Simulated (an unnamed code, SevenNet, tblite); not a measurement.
## Lattice parameter a of wurtzite InN: levels of theory against measurement

Reference value: 3.537 Å (measured, room temperature, no zero-point or thermal correction, our sources range from 3.533 to 3.545; as tabulated in Lucero et al. (2012), arXiv:1111.4515).

```csv
level (code),value (Å),difference (%)
GFN2-xTB (tblite),3.417,-3.39
SevenNet-0,3.577,+1.13
LDA (unnamed code),3.503,-0.96
PBE (unnamed code),3.580,+1.22
PBE+SOC (unnamed code),3.579,+1.19
PBEsol (unnamed code),3.537,0.00
PBE-D3(BJ) (unnamed code),3.555,+0.51
PBE-D4 (unnamed code),3.550,+0.37
rVV10 (unnamed code),3.596,+1.67
r²SCAN (unnamed code),3.547,+0.28
r²SCAN+SOC (unnamed code),3.547,+0.28
PBE0 (unnamed code),3.536,-0.03
```

The reference is not for a static lattice or low temperature, so close values are not ranked against it. Off by more than 1.25 %, or 1.75 % on the side where a correction would as a rule narrow the miss (bounds picked here): GFN2-xTB (-3.39 %), rVV10 (+1.67 %).

The reference isn't brought to a static lattice, while the calculations are for one, so the differences are not the levels' errors alone.  GFN2-xTB: the method was fitted mainly to molecules. GFN2-xTB: the run uses a supercell at the zone centre in place of a k mesh. LDA, PBE, PBE+SOC, PBEsol, PBE-D3(BJ), PBE-D4, rVV10: the gap of the solid is closed in this run. Cutoffs and k meshes differ between the levels. The unnamed code's density-functional and Hartree–Fock values are scalar-relativistic unless marked +SOC, with PAW data made under PBE.

Machine-learned potentials (SevenNet-0) are trained on DFT data: a solid inside that data is no test of them.

Differences are worked out from the printed values.

The unnamed code is a program for electronic structure.
